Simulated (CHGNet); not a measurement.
## 1T (CdI2-type) SnS2

Method: the machine-learned potential CHGNet-r²SCAN (trained on r²SCAN data).

Cell (relaxed at this level):

SnS2 is modelled in the trigonal space group P-3m1 (No. 164), the CdI2 type structure, Pearson symbol hP3. Lattice parameters: a = b = 3.7008 Å, c = 6.1988 Å, α = β = 90.00°, γ = 120.00°. Sn on 1a is surrounded by 6 S at 2.576 Å (octahedral). S on 2d has 3 Sn at 2.576 Å (trigonal pyramidal). (Neighbours: up to the widest gap in distance over summed covalent radii, below 1.35, at either atom; cation-cation and far metal-metal contacts left out.)

```yaml
lattice_constant_a: 3.701 Å
lattice_parameter_c: 6.199 Å
```

Measured, for comparison: lattice constant a 3.646 Å (room temperature, no zero-point or thermal correction, our sources range from 3.640 to 3.650; as tabulated in Lima et al. (2018), arXiv:1803.05430); lattice parameter c 5.893 Å (room temperature, no zero-point or thermal correction; as tabulated in Lima et al. (2018), arXiv:1803.05430). Computed (rounded) less measured: lattice constant a +1.5 % (+1.4 % to +1.7 % over the range), lattice parameter c +5.2 %.

A machine-learned potential is trained on density-functional data: it inherits that level's misses and adds fitting errors of its own.

Note: the model gives imaginary modes for this phase (in the spectrum interpolated from a supercell); this model's volume lies 8 % above that of the starting cell (a measured, published or database cell).
